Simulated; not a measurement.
According to PBE (plane waves, PAW), CdCl₂ in the trigonal phase (R-3m; Cd on 3a, Cl on 6c) relaxes to a = 3.908 Å, c = 20.250 Å. Cd has 6 nearest neighbours from 2.67 Å (octahedral); Cl has 3 nearest neighbours from 2.67 Å (trigonal pyramidal). Against the elements it lies at -1.11 eV/atom, with no fitted shifts.

The Kohn–Sham gap is 3.65 eV (smallest direct gap 3.67 eV). The valence maximum lies at T and the conduction minimum at Γ. HSE06 on the same cell gives 5.03 eV. Electrons at the band edge weigh 0.41, 0.41, 0.64 mₑ (principal values).

Measured, for comparison: gap (eV) 5.70 [compiled measured gap; temperature not stated; as given in Manish Kothakonda, Aaron D. Kaplan, Eric B. Isaacs et al., ACS Materials Au (2022), arXiv:2208.02841] against 3.65 (no spin–orbit coupling); HSE06 5.03. The calculation is for a static lattice.

A made-up cell: these elements were put on the sites of a structure type; the Crystallography Open Database files this formula in space group No. 166, but the cells were not matched. Its standing as an ambient phase is unchecked. The PBE relaxation kept the symmetry of its start; whether a distortion lowers the energy is not shown. The volume lies over 15 % above that of the usual cell of this phase: another minimum, or an error of the functional. A crystal of weakly bound layers computed without a dispersion correction: the cell and the soft elastic constants depend strongly on that. The references are the lowest solids computed at this level, not always the standard phases (solids in place of the gases). Spin–orbit coupling is left out wherever it is not named.

Potentials: the later of the program's two PAW sets.
